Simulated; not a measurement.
# AlNH3 (quartet): PBE, r2SCAN, PBE0 over a scan of the distance Al1–H4 along a hydrogen transfer, cc-pVDZ, part 2 of 3

Gaussian basis; cc-pVDZ, all electrons in the functionals.

### 15 r2SCAN, 1.759 Å

in.yaml reads:

```yaml
crystal:
  periodic: [false, false, false]
  atoms:
    - {symbol: Al, position_ang: [-0.968572, 0.000000, 0.000000]}
    - {symbol: H, position_ang: [-1.761495, 1.373384, 0.000000]}
    - {symbol: H, position_ang: [-1.761495, -1.373384, 0.000000]}
    - {symbol: H, position_ang: [0.790428, 0.000000, 0.000000]}
    - {symbol: N, position_ang: [2.062428, 0.000000, 0.000000]}
basis:
  gaussian: {orbitals: cc-pVDZ}
magnetization: {spin_polarized: true, initial_magnetization: 3}
hamiltonian: {xc: {name: r2SCAN}}
output: {forces: true}
```

Run with:

```
$ dft run in.yaml --threads 1 --pin off --events-out ev --progress --plain --max-ram 2393MiB
```

Log:

```text
Functional definition: r2SCAN
  name "r2SCAN"
  cite "Furness, Kaplan, Ning, Perdew & Sun, J. Phys. Chem. Lett. 11, 8208 (2020) doi:10.1021/acs.jpclett.0c02405"
  cite "Furness, Kaplan, Ning, Perdew & Sun, J. Phys. Chem. Lett. 11, 9248 (2020) doi:10.1021/acs.jpclett.0c03077"
  parent r2scan
  parameter k0 = 0.174
  parameter k1 = 0.065
  parameter a1 = 4.9479
  exchange = r2scan_x(k0 = k0, k1 = k1, a1 = a1)
  correlation = r2scan_c
625 factors; their error is unknown
mean field evaluation 1: about -8127.3846 eV, gradient 1.2e1 eV
mean field evaluation 2: about -8127.4121 eV, gradient 1.2e1 eV
mean field evaluation 4: about -8128.3407 eV, gradient 5.1e-1 eV
mean field evaluation 8: about -8128.3118 eV, gradient 9.2e-2 eV
mean field evaluation 16: about -8128.3118 eV, gradient 4.5e-5 eV
mean field -8128.31183187 eV, -298.7099502534 hartree, gradient 4.5e-5 eV, S^2 3.763304; 0 other end points of the search recorded, 0 dependent functions left out
the calculation of the forces begins
reference -8128.31184650 eV, -298.7099507914 hartree; 13, 10 occupied and 34, 37 virtual orbitals, 625 factors
Total energy: -8128.31184650 eV, -298.7099507914 hartree
Atom 0 at    -0.968572     0.000000     0.000000 Å, force    -0.636495    -0.000000     0.000000 eV/Å
Atom 1 at    -1.761495     1.373384     0.000000 Å, force    -0.150327     0.188713     0.000000 eV/Å
Atom 2 at    -1.761495    -1.373384     0.000000 Å, force    -0.150327    -0.188713    -0.000000 eV/Å
Atom 3 at     0.790428     0.000000     0.000000 Å, force     0.548789    -0.000000    -0.000000 eV/Å
Atom 4 at     2.062428     0.000000     0.000000 Å, force     0.388360     0.000000     0.000000 eV/Å
Dipole moment:    -0.140544     0.000000    -0.000000 e Å
```

Wall time 3.2 s (1 thread of Arm Neoverse V1, shared host).

From the report: ⟨S²⟩ of the determinant 3.763 (pure quartet: 3.75).

From 1.586 Å: -82.1 meV.

### 16 r2SCAN, 1.817 Å

in.yaml reads:

```yaml
crystal:
  periodic: [false, false, false]
  atoms:
    - {symbol: Al, position_ang: [-0.969900, 0.000000, 0.000000]}
    - {symbol: H, position_ang: [-1.762824, 1.373384, 0.000000]}
    - {symbol: H, position_ang: [-1.762824, -1.373384, 0.000000]}
    - {symbol: H, position_ang: [0.847100, 0.000000, 0.000000]}
    - {symbol: N, position_ang: [2.061100, 0.000000, 0.000000]}
basis:
  gaussian: {orbitals: cc-pVDZ}
magnetization: {spin_polarized: true, initial_magnetization: 3}
hamiltonian: {xc: {name: r2SCAN}}
```

Same command.

Log, shortened:

```text
Functional definition: r2SCAN
  name "r2SCAN"
  cite "Furness, Kaplan, Ning, Perdew & Sun, J. Phys. Chem. Lett. 11, 8208 (2020) doi:10.1021/acs.jpclett.0c02405"
  cite "Furness, Kaplan, Ning, Perdew & Sun, J. Phys. Chem. Lett. 11, 9248 (2020) doi:10.1021/acs.jpclett.0c03077"
  parent r2scan
[...]
625 factors; their error is unknown
[...]
mean field -8128.34571428 eV, -298.7111954091 hartree, gradient 3.8e-5 eV, S^2 3.762960; 0 other end points of the search recorded, 0 dependent functions left out
reference -8128.34572903 eV, -298.7111959512 hartree; 13, 10 occupied and 34, 37 virtual orbitals, 625 factors
Total energy: -8128.34572903 eV, -298.7111959512 hartree
```

It took 2.9 s on 1 thread of Arm Neoverse V1, shared host.

From the report: ⟨S²⟩ of the determinant 3.763 (pure quartet: 3.75).

From 1.586 Å: -115.9 meV.

### 17 r2SCAN, 1.875 Å

in.yaml reads:

```yaml
crystal:
  periodic: [false, false, false]
  atoms:
    - {symbol: Al, position_ang: [-0.971228, 0.000000, 0.000000]}
    - {symbol: H, position_ang: [-1.764152, 1.373384, 0.000000]}
    - {symbol: H, position_ang: [-1.764152, -1.373384, 0.000000]}
    - {symbol: H, position_ang: [0.903772, 0.000000, 0.000000]}
    - {symbol: N, position_ang: [2.059772, 0.000000, 0.000000]}
basis:
  gaussian: {orbitals: cc-pVDZ}
magnetization: {spin_polarized: true, initial_magnetization: 3}
hamiltonian: {xc: {name: r2SCAN}}
output: {forces: true}
```

The command is unchanged.

Log:

```text
Functional definition: r2SCAN
  name "r2SCAN"
  cite "Furness, Kaplan, Ning, Perdew & Sun, J. Phys. Chem. Lett. 11, 8208 (2020) doi:10.1021/acs.jpclett.0c02405"
  cite "Furness, Kaplan, Ning, Perdew & Sun, J. Phys. Chem. Lett. 11, 9248 (2020) doi:10.1021/acs.jpclett.0c03077"
  parent r2scan
  parameter k0 = 0.174
  parameter k1 = 0.065
  parameter a1 = 4.9479
  exchange = r2scan_x(k0 = k0, k1 = k1, a1 = a1)
  correlation = r2scan_c
625 factors; their error is unknown
mean field evaluation 1: about -8127.3573 eV, gradient 1.3e1 eV
mean field evaluation 2: about -8127.3488 eV, gradient 1.3e1 eV
mean field evaluation 4: about -8128.4051 eV, gradient 4.8e-1 eV
mean field evaluation 8: about -8128.3760 eV, gradient 9.6e-2 eV
mean field evaluation 16: about -8126.4416 eV, gradient 6.5e0 eV
mean field -8128.37609242 eV, -298.7123117853 hartree, gradient 3.0e-5 eV, S^2 3.762106; 3 other end points of the search recorded, 0 dependent functions left out
the calculation of the forces begins
reference -8128.37610727 eV, -298.7123123310 hartree; 13, 10 occupied and 34, 37 virtual orbitals, 625 factors
Total energy: -8128.37610727 eV, -298.7123123310 hartree
Atom 0 at    -0.971228     0.000000     0.000000 Å, force    -0.614536     0.000000     0.000000 eV/Å
Atom 1 at    -1.764152     1.373384     0.000000 Å, force    -0.179296     0.214408     0.000000 eV/Å
Atom 2 at    -1.764152    -1.373384     0.000000 Å, force    -0.179296    -0.214408    -0.000000 eV/Å
Atom 3 at     0.903772     0.000000     0.000000 Å, force     0.396009    -0.000000     0.000000 eV/Å
Atom 4 at     2.059772     0.000000     0.000000 Å, force     0.577120    -0.000000    -0.000000 eV/Å
Dipole moment:    -0.144522    -0.000000     0.000000 e Å
```

It took 6 s on 1 thread of Arm Neoverse V1, shared host.

From the report: ⟨S²⟩ of the determinant 3.762 (pure quartet: 3.75).

From 1.586 Å: -146.3 meV.

### 18 r2SCAN, 1.933 Å

in.yaml reads:

```yaml
crystal:
  periodic: [false, false, false]
  atoms:
    - {symbol: Al, position_ang: [-0.972557, 0.000000, 0.000000]}
    - {symbol: H, position_ang: [-1.765480, 1.373384, 0.000000]}
    - {symbol: H, position_ang: [-1.765480, -1.373384, 0.000000]}
    - {symbol: H, position_ang: [0.960443, 0.000000, 0.000000]}
    - {symbol: N, position_ang: [2.058443, 0.000000, 0.000000]}
basis:
  gaussian: {orbitals: cc-pVDZ}
magnetization: {spin_polarized: true, initial_magnetization: 3}
hamiltonian: {xc: {name: r2SCAN}}
```

Same command.

Log, shortened:

```text
Functional definition: r2SCAN
  name "r2SCAN"
  cite "Furness, Kaplan, Ning, Perdew & Sun, J. Phys. Chem. Lett. 11, 8208 (2020) doi:10.1021/acs.jpclett.0c02405"
  cite "Furness, Kaplan, Ning, Perdew & Sun, J. Phys. Chem. Lett. 11, 9248 (2020) doi:10.1021/acs.jpclett.0c03077"
  parent r2scan
[...]
625 factors; their error is unknown
[...]
mean field -8128.38307846 eV, -298.7125685174 hartree, gradient 2.6e-5 eV, S^2 3.761118; 0 other end points of the search recorded, 0 dependent functions left out
reference -8128.38309339 eV, -298.7125690662 hartree; 13, 10 occupied and 34, 37 virtual orbitals, 625 factors
Total energy: -8128.38309339 eV, -298.7125690662 hartree
```

Wall time 2.8 s (1 thread of Arm Neoverse V1, shared host).

From the report: ⟨S²⟩ of the determinant 3.761 (pure quartet: 3.75).

From 1.586 Å: -153.3 meV.

### 19 r2SCAN, 1.991 Å

in.yaml reads:

```yaml
crystal:
  periodic: [false, false, false]
  atoms:
    - {symbol: Al, position_ang: [-0.973885, 0.000000, 0.000000]}
    - {symbol: H, position_ang: [-1.766809, 1.373384, 0.000000]}
    - {symbol: H, position_ang: [-1.766809, -1.373384, 0.000000]}
    - {symbol: H, position_ang: [1.017115, 0.000000, 0.000000]}
    - {symbol: N, position_ang: [2.057115, 0.000000, 0.000000]}
basis:
  gaussian: {orbitals: cc-pVDZ}
magnetization: {spin_polarized: true, initial_magnetization: 3}
hamiltonian: {xc: {name: r2SCAN}}
```

Same command.

Log, shortened:

```text
Functional definition: r2SCAN
  name "r2SCAN"
  cite "Furness, Kaplan, Ning, Perdew & Sun, J. Phys. Chem. Lett. 11, 8208 (2020) doi:10.1021/acs.jpclett.0c02405"
  cite "Furness, Kaplan, Ning, Perdew & Sun, J. Phys. Chem. Lett. 11, 9248 (2020) doi:10.1021/acs.jpclett.0c03077"
  parent r2scan
[...]
625 factors; their error is unknown
[...]
mean field -8128.33428525 eV, -298.7107753999 hartree, gradient 2.3e-5 eV, S^2 3.760257; 0 other end points of the search recorded, 0 dependent functions left out
reference -8128.33430025 eV, -298.7107759514 hartree; 13, 10 occupied and 34, 37 virtual orbitals, 625 factors
Total energy: -8128.33430025 eV, -298.7107759514 hartree
```

Run time: 2.8 s. Hardware: 1 thread of Arm Neoverse V1, shared host.

From the report: ⟨S²⟩ of the determinant 3.760 (pure quartet: 3.75).

From 1.586 Å: -104.5 meV.

### 20 PBE0, 1.475 Å

in.yaml reads:

```yaml
crystal:
  periodic: [false, false, false]
  atoms:
    - {symbol: Al, position_ang: [-0.962068, 0.000000, 0.000000]}
    - {symbol: H, position_ang: [-1.754991, 1.373384, 0.000000]}
    - {symbol: H, position_ang: [-1.754991, -1.373384, 0.000000]}
    - {symbol: H, position_ang: [0.512932, 0.000000, 0.000000]}
    - {symbol: N, position_ang: [2.068932, 0.000000, 0.000000]}
basis:
  gaussian: {orbitals: cc-pVDZ}
magnetization: {spin_polarized: true, initial_magnetization: 3}
hamiltonian: {xc: {name: PBE0}}
output: {forces: true, orbitals: {seedname: orbitals}}
```

Same command.

Log:

```text
Functional definition: PBE0
  name "PBE0"
  cite "Adamo & Barone, J. Chem. Phys. 110, 6158 (1999) doi:10.1063/1.478522"
  cite "Perdew, Burke & Ernzerhof, Phys. Rev. Lett. 77, 3865 (1996) doi:10.1103/PhysRevLett.77.3865"
  parent pbe
  parameter a = 0.25
  parameter kappa = 0.804
  parameter beta = 0.06672455060314922
  exchange = (1 - a)*pbe_x(kappa = kappa, mu = beta*pi^2/3) + a*exact_x
  correlation = pbe_c(beta = beta)
448 factors; integrals over basis functions are off by at most 1.5e-3 eV
mean field evaluation 1: about -8124.1276 eV, gradient 8.2e0 eV
mean field evaluation 2: about -8124.5330 eV, gradient 4.3e0 eV
mean field evaluation 4: about -8124.6444 eV, gradient 2.8e-1 eV
mean field evaluation 8: about -8124.6815 eV, gradient 1.7e-2 eV
mean field evaluation 16: about -8124.6815 eV, gradient 8.6e-5 eV
mean field -8124.68149745 eV, -298.5765379245 hartree, gradient 8.6e-5 eV, S^2 3.755862; 0 other end points of the search recorded, 0 dependent functions left out
the calculation of the forces begins
reference -8124.68152566 eV, -298.5765389611 hartree; 13, 10 occupied and 34, 37 virtual orbitals, 448 factors
Total energy: -8124.68152566 eV, -298.5765389611 hartree
Atom 0 at    -0.962068     0.000000     0.000000 Å, force    -2.746978     0.000000    -0.000000 eV/Å
Atom 1 at    -1.754991     1.373384     0.000000 Å, force    -0.125927     0.163123     0.000000 eV/Å
Atom 2 at    -1.754991    -1.373384     0.000000 Å, force    -0.125927    -0.163123     0.000000 eV/Å
Atom 3 at     0.512932     0.000000     0.000000 Å, force     1.736006    -0.000000     0.000000 eV/Å
Atom 4 at     2.068932     0.000000     0.000000 Å, force     1.262826    -0.000000     0.000000 eV/Å
Dipole moment:    -0.075959    -0.000000     0.000000 e Å
```

Run time: 1.6 s. Hardware: 1 thread of Arm Neoverse V1, shared host.

From the report: ⟨S²⟩ of the determinant 3.756 (pure quartet: 3.75).

### 21 PBE0, 1.586 Å

in.yaml reads:

```yaml
crystal:
  periodic: [false, false, false]
  atoms:
    - {symbol: Al, position_ang: [-0.964606, 0.000000, 0.000000]}
    - {symbol: H, position_ang: [-1.757530, 1.373384, 0.000000]}
    - {symbol: H, position_ang: [-1.757530, -1.373384, 0.000000]}
    - {symbol: H, position_ang: [0.621241, 0.000000, 0.000000]}
    - {symbol: N, position_ang: [2.066394, 0.000000, 0.000000]}
basis:
  gaussian: {orbitals: cc-pVDZ}
magnetization: {spin_polarized: true, initial_magnetization: 3}
hamiltonian: {xc: {name: PBE0}}
output: {orbitals: {seedname: orbitals}}
```

Launched as before.

Log, shortened:

```text
Functional definition: PBE0
  name "PBE0"
  cite "Adamo & Barone, J. Chem. Phys. 110, 6158 (1999) doi:10.1063/1.478522"
  cite "Perdew, Burke & Ernzerhof, Phys. Rev. Lett. 77, 3865 (1996) doi:10.1103/PhysRevLett.77.3865"
  parent pbe
[...]
448 factors; integrals over basis functions are off by at most 1.0e-3 eV
[...]
mean field -8124.80156846 eV, -298.5809504526 hartree, gradient 1.5e-5 eV, S^2 3.758837; 0 other end points of the search recorded, 0 dependent functions left out
reference -8124.80159692 eV, -298.5809514985 hartree; 13, 10 occupied and 34, 37 virtual orbitals, 448 factors
Total energy: -8124.80159692 eV, -298.5809514985 hartree
```

It took 1.4 s on 1 thread of Arm Neoverse V1, shared host.

From the report: ⟨S²⟩ of the determinant 3.759 (pure quartet: 3.75).

### 22 PBE0, 1.644 Å

in.yaml reads:

```yaml
crystal:
  periodic: [false, false, false]
  atoms:
    - {symbol: Al, position_ang: [-0.965938, 0.000000, 0.000000]}
    - {symbol: H, position_ang: [-1.758862, 1.373384, 0.000000]}
    - {symbol: H, position_ang: [-1.758862, -1.373384, 0.000000]}
    - {symbol: H, position_ang: [0.678062, 0.000000, 0.000000]}
    - {symbol: N, position_ang: [2.065062, 0.000000, 0.000000]}
basis:
  gaussian: {orbitals: cc-pVDZ}
magnetization: {spin_polarized: true, initial_magnetization: 3}
hamiltonian: {xc: {name: PBE0}}
output: {orbitals: {seedname: orbitals}}
```

The command is unchanged.

Log, shortened:

```text
Functional definition: PBE0
  name "PBE0"
  cite "Adamo & Barone, J. Chem. Phys. 110, 6158 (1999) doi:10.1063/1.478522"
  cite "Perdew, Burke & Ernzerhof, Phys. Rev. Lett. 77, 3865 (1996) doi:10.1103/PhysRevLett.77.3865"
  parent pbe
[...]
448 factors; integrals over basis functions are off by at most 1.0e-3 eV
[...]
mean field -8124.83337413 eV, -298.5821192895 hartree, gradient 1.7e-5 eV, S^2 3.760400; 0 other end points of the search recorded, 0 dependent functions left out
reference -8124.83340280 eV, -298.5821203429 hartree; 13, 10 occupied and 34, 37 virtual orbitals, 448 factors
Total energy: -8124.83340280 eV, -298.5821203429 hartree
```

Run time: 1.4 s. Hardware: 1 thread of Arm Neoverse V1, shared host.

From the report: ⟨S²⟩ of the determinant 3.760 (pure quartet: 3.75).

From 1.586 Å: -31.8 meV.

The fields below are evaluated on a grid from the run's orbitals.

Frontier orbitals at PBE0/cc-pVDZ (alpha spin), with the share of their density that lies nearest to each atom:

```tsv
orbital	energy (eV)	lies on
HOMO	-5.97	N5 37 %; H4 31 %; Al1 15 %
LUMO	-2.04	Al1 50 %; H2, H3, H4 about 16 % each
```

ELF in a plane through or near 5 of the atoms.

Ten even steps from ' ' (0.00) to '@' (1.00):
```
                                                        
                                                        
                ..----::                                
              ++%%@@@@@@++::                            
            --%%@@@@@@@@%%==                            
          ::##@@@@@@@@@@@@**..                          
          --%%@@@@@@@@@@@@**::..      ..::::::          
          ::##@@@@@@@@@@**====++==....++******--..      
            ::**%%@@--..::  **@@%%**++##%%%%%%**--      
              ..----..##****==@@@@@@##++--##%%##==..    
              ..----..####**==@@@@@@##==::##%%##++..    
            ::**%%%%==::--..**@@%%**++####%%%%**--      
          ::##@@@@@@@@@@++====++==....++****++--..      
          ==%%@@@@@@@@@@@@**::..      ..::::::          
          ::##@@@@@@@@@@@@**..                          
            --%%@@@@@@@@%%==                            
              ++%%@@@@@@++::                            
                ..----::                                
                                                        
                                                        
```
The map spans 10.0 Å across and 7.9 Å up, centred on the molecule. Atoms in the plane (x, y in Å): Al1 (-0.6, 0.0), H2 (-1.4, 1.4), H3 (-1.4, -1.4), H4 (1.0, 0.0), N5 (2.4, 0.0).

log10 of the density (e/Å³) in the same plane.

Ten even steps from '0' (-4.0) to '9' (1.6):
```
0000000000000000000000000000
0000000011111100000000000000
0000001122222211000000000000
0000012333433322110000000000
0000122344444322211110000000
0000123456655433222222210000
0001123556765544333444332000
0001133556766555545555543100
0001123456667666666777654210
0001123455799866777897754310
0001123455799866777897754310
0001123456677666666777654210
0001133556766555555555543200
0001123557765544333444332000
0000123456655433222222210000
0000122344444322211110000000
0000012333433322110000000000
0000001222222211000000000000
0000000011111100000000000000
0000000000000000000000000000
```
The map spans 10.0 Å across and 7.9 Å up, centred on the molecule. Atoms in the plane (x, y in Å): Al1 (-0.6, 0.0), H2 (-1.4, 1.4), H3 (-1.4, -1.4), H4 (1.0, 0.0), N5 (2.4, 0.0).

On the surface of density 0.002 e/bohr³ the electrostatic potential runs from -0.74 V near N5 to 3.50 V near Al1.

The spin density lies nearest to N5 83 %; H4 9 %.

### 23 PBE0, 1.702 Å

in.yaml reads:

```yaml
crystal:
  periodic: [false, false, false]
  atoms:
    - {symbol: Al, position_ang: [-0.967266, 0.000000, 0.000000]}
    - {symbol: H, position_ang: [-1.760190, 1.373384, 0.000000]}
    - {symbol: H, position_ang: [-1.760190, -1.373384, 0.000000]}
    - {symbol: H, position_ang: [0.734734, 0.000000, 0.000000]}
    - {symbol: N, position_ang: [2.063734, 0.000000, 0.000000]}
basis:
  gaussian: {orbitals: cc-pVDZ}
magnetization: {spin_polarized: true, initial_magnetization: 3}
hamiltonian: {xc: {name: PBE0}}
output: {forces: true, orbitals: {seedname: orbitals}}
```

Same command.

Log:

```text
Functional definition: PBE0
  name "PBE0"
  cite "Adamo & Barone, J. Chem. Phys. 110, 6158 (1999) doi:10.1063/1.478522"
  cite "Perdew, Burke & Ernzerhof, Phys. Rev. Lett. 77, 3865 (1996) doi:10.1103/PhysRevLett.77.3865"
  parent pbe
  parameter a = 0.25
  parameter kappa = 0.804
  parameter beta = 0.06672455060314922
  exchange = (1 - a)*pbe_x(kappa = kappa, mu = beta*pi^2/3) + a*exact_x
  correlation = pbe_c(beta = beta)
446 factors; integrals over basis functions are off by at most 1.4e-3 eV
mean field evaluation 1: about -8124.2085 eV, gradient 9.5e0 eV
mean field evaluation 2: about -8124.5140 eV, gradient 7.3e0 eV
mean field evaluation 4: about -8124.8259 eV, gradient 3.3e-1 eV
mean field evaluation 8: about -8124.8642 eV, gradient 3.2e-2 eV
mean field evaluation 16: about -8124.8642 eV, gradient 1.8e-5 eV
mean field -8124.86421020 eV, -298.5832524942 hartree, gradient 1.8e-5 eV, S^2 3.761440; 0 other end points of the search recorded, 0 dependent functions left out
the calculation of the forces begins
reference -8124.86423912 eV, -298.5832535568 hartree; 13, 10 occupied and 34, 37 virtual orbitals, 446 factors
Total energy: -8124.86423912 eV, -298.5832535568 hartree
Atom 0 at    -0.967266     0.000000     0.000000 Å, force    -0.747090     0.000000    -0.000000 eV/Å
Atom 1 at    -1.760190     1.373384     0.000000 Å, force    -0.139627     0.200543     0.000000 eV/Å
Atom 2 at    -1.760190    -1.373384     0.000000 Å, force    -0.139627    -0.200543    -0.000000 eV/Å
Atom 3 at     0.734734     0.000000     0.000000 Å, force     0.587057     0.000000     0.000000 eV/Å
Atom 4 at     2.063734     0.000000     0.000000 Å, force     0.439286    -0.000000    -0.000000 eV/Å
Dipole moment:    -0.143023    -0.000000    -0.000000 e Å
```

It took 1.7 s on 1 thread of Arm Neoverse V1, shared host.

From the report: ⟨S²⟩ of the determinant 3.761 (pure quartet: 3.75).

From 1.586 Å: -62.6 meV.

### 24 PBE0, 1.759 Å

in.yaml reads:

```yaml
crystal:
  periodic: [false, false, false]
  atoms:
    - {symbol: Al, position_ang: [-0.968572, 0.000000, 0.000000]}
    - {symbol: H, position_ang: [-1.761495, 1.373384, 0.000000]}
    - {symbol: H, position_ang: [-1.761495, -1.373384, 0.000000]}
    - {symbol: H, position_ang: [0.790428, 0.000000, 0.000000]}
    - {symbol: N, position_ang: [2.062428, 0.000000, 0.000000]}
basis:
  gaussian: {orbitals: cc-pVDZ}
magnetization: {spin_polarized: true, initial_magnetization: 3}
hamiltonian: {xc: {name: PBE0}}
output: {forces: true, orbitals: {seedname: orbitals}}
```

Same command.

Log:

```text
Functional definition: PBE0
  name "PBE0"
  cite "Adamo & Barone, J. Chem. Phys. 110, 6158 (1999) doi:10.1063/1.478522"
  cite "Perdew, Burke & Ernzerhof, Phys. Rev. Lett. 77, 3865 (1996) doi:10.1103/PhysRevLett.77.3865"
  parent pbe
  parameter a = 0.25
  parameter kappa = 0.804
  parameter beta = 0.06672455060314922
  exchange = (1 - a)*pbe_x(kappa = kappa, mu = beta*pi^2/3) + a*exact_x
  correlation = pbe_c(beta = beta)
446 factors; integrals over basis functions are off by at most 1.3e-3 eV
mean field evaluation 1: about -8124.2199 eV, gradient 9.8e0 eV
mean field evaluation 2: about -8124.5092 eV, gradient 7.8e0 eV
mean field evaluation 4: about -8124.8631 eV, gradient 3.2e-1 eV
mean field evaluation 8: about -8124.9025 eV, gradient 3.3e-2 eV
mean field evaluation 16: about -8124.9025 eV, gradient 1.7e-5 eV
mean field -8124.90248508 eV, -298.5846590701 hartree, gradient 1.7e-5 eV, S^2 3.761624; 0 other end points of the search recorded, 0 dependent functions left out
the calculation of the forces begins
reference -8124.90251428 eV, -298.5846601431 hartree; 13, 10 occupied and 34, 37 virtual orbitals, 446 factors
Total energy: -8124.90251428 eV, -298.5846601431 hartree
Atom 0 at    -0.968572     0.000000     0.000000 Å, force    -0.647517    -0.000000    -0.000000 eV/Å
Atom 1 at    -1.761495     1.373384     0.000000 Å, force    -0.152761     0.215138     0.000000 eV/Å
Atom 2 at    -1.761495    -1.373384     0.000000 Å, force    -0.152761    -0.215138     0.000000 eV/Å
Atom 3 at     0.790428     0.000000     0.000000 Å, force     0.758187     0.000000    -0.000000 eV/Å
Atom 4 at     2.062428     0.000000     0.000000 Å, force     0.194853    -0.000000     0.000000 eV/Å
Dipole moment:    -0.150974     0.000000    -0.000000 e Å
```

It took 1.7 s on 1 thread of Arm Neoverse V1, shared host.

From the report: ⟨S²⟩ of the determinant 3.762 (pure quartet: 3.75).

From 1.586 Å: -100.9 meV.

(Continued in part 3 of 3.)
